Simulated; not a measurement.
# BH2 (doublet): inputs that go wrong at scale of all distances = 1.778

3 inputs are run for BH2 (doublet) as typed; the log has to tell whether the result can be used and what must change.

Method: the settings change from run to run; program: unnamed code, Gaussian basis.

11 further runs of the same task are left out: 7 that didn't finish, 4 set aside as unsound or not needed.

## (1) The system

The geometry derives from a PBE0/def2-TZVP stationary point (not a proven minimum). All distances are scaled together.

3 atoms, charge 0, spin multiplicity 2.

Atoms are counted from 1 here; the program's logs count them from 0.

No contacts short enough for the rule that draws bonds.

## (2) Attempt 1

Contents of in.yaml:

```yaml
crystal:
  periodic: [false, false, false]
  atoms:
    - {symbol: B, position_ang: [0.000000, -0.142251, 0.000000]}
    - {symbol: H, position_ang: [0.000000, 0.762881, -1.914920]}
    - {symbol: H, position_ang: [0.000000, 0.762881, 1.914920]}
basis:
  gaussian: {orbitals: "6-31G*"}
magnetization: {spin_polarized: false, initial_magnetization: 1}
correlation: {method: sc_nevpt2, electrons: outside_noble_gas, active_space: {window: {electrons: 3, orbitals: 3}, places: [1, 2]}}
accuracy: high
```

Launch:

```
$ dft run in.yaml --threads 1 --pin off --events-out ev --progress --plain --max-ram 2393MiB
```

Standard output:

```text
Error: invalid value for `correlation.active_space`: name one of window, places and ras
```

Wall time 0.03 s (1 thread of Intel Xeon Platinum 8375C at 2.90GHz, shared host).

**Diagnosis.** The run was refused. The active space is defined twice. Fix: keep one definition.

## (3) Attempt 2

Contents of in.yaml:

```yaml
crystal:
  periodic: [false, false, false]
  atoms:
    - {symbol: B, position_ang: [0.000000, -0.142251, 0.000000]}
    - {symbol: H, position_ang: [0.000000, 0.762881, -1.914920]}
    - {symbol: H, position_ang: [0.000000, 0.762881, 1.914920]}
basis:
  gaussian: {orbitals: aug-cc-pVDZ}
magnetization: {spin_polarized: false, initial_magnetization: 1}
hamiltonian: {pseudopotentials: {relativity: scalar}}
correlation: {method: mp2, frozen_orbitals: {B: 9}}
output: {forces: true}
```

The command is unchanged.

Standard output:

```text
Functional definition: HF
  name "HF"
  cite "Fock, Z. Phys. 61, 126 (1930) doi:10.1007/BF01340294"
  parent pbe
  exchange = exact_x
  correlation = 0
Error: "frozen_orbitals" has no count for H
```

Run time: 0.06 s. Hardware: 1 thread of Intel Xeon Platinum 8375C at 2.90GHz, shared host.

What is wrong: The run was refused. The frozen-orbital counts are incomplete or too large. To mend it, leave frozen_orbitals out, or give each element a count that its core has.

## (4) Attempt 3

Contents of in.yaml:

```yaml
crystal:
  periodic: [false, false, false]
  atoms:
    - {symbol: B, position_ang: [0.000000, -0.142251, 0.000000]}
    - {symbol: H, position_ang: [0.000000, 0.762881, -1.914920]}
    - {symbol: H, position_ang: [0.000000, 0.762881, 1.914920]}
basis:
  gaussian: {orbitals: "6-31G*"}
magnetization: {spin_polarized: false, initial_magnetization: 1}
correlation: {active_space: {ras: {orbitals: [2, 1, 15], electrons: 5, max_holes: 3, max_particles: 3}, fixed_orbitals: true}}
symmetry: c1
```

Launched as before.

Standard output:

```text
Error: YAML parse error: error: line 11 column 1: unknown field `symmetry`, expected one of crystal, accuracy, basis, kpoints, hamiltonian, magnetization, projection, total_charge, correlation, batch, efield, external_charges, scf, relax, neb, saddle, md, ramp, phonons, dielectric, real_time, elastic, magnetic_configurations, gw, evaluate, workflow, output, checkpoint, execution
  --> <input>:11:1
   |
 9 | magnetization: {spin_polarized: false, initial_magnetization: 1}
10 | correlation: {active_space: {ras: {orbitals: [2, 1, 15], electron…
11 | symmetry: c1
   | ^ unknown field `symmetry`, expected one of crystal, accuracy, basis, kpoints, hamiltonian, magnetization, projection, total_charge, correlation, batch, efield, external_charges, scf, relax, neb, saddle, md, ramp, phonons, dielectric, real_time, elastic, magnetic_configurations, gw, evaluate, workflow, output, checkpoint, execution
```

Run time: 0.03 s. Hardware: 1 thread of Intel Xeon Platinum 8375C at 2.90GHz, shared host.

What is wrong: The run was refused. The input holds a key that the program doesn't read here. Cure: remove it or spell it as the reference does.

## (5) Summary

```csv
attempt,level,ended,cause,time
1,"NEVPT2(3,3)/6-31G*",refused,the active space is defined twice,0.03 s
2,MP2 on ROHF/aug-cc-pVDZ,refused,the frozen-orbital counts are incomplete or too large,0.06 s
3,CISDT/6-31G*,refused,the input holds a key that the program doesn't read here,0.03 s
```

3 refused.
